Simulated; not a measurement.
Task: Ag (fcc (Cu type), Fm-3m) is relaxed with plane-wave PAW PBEsol. What lattice parameters of the conventional cell result?

Result: a = 4.053 Å.

Measured, for comparison: a (Å) 4.062 [static lattice; 0 K; as given in Daniel Mejia-Rodriguez, S. B. Trickey, Physical review. B. (2018), arXiv:1807.09216] against 4.053. The calculation is for a static lattice.

The PBEsol relaxation kept the symmetry of its start; phonons on a q-mesh show no instability. No spin polarisation was allowed.

Potentials: the earlier of the program's two PAW sets. The files were generated under PBE; for other functionals the program regenerates the frozen cores, and for LDA and PBEsol the local potential too.
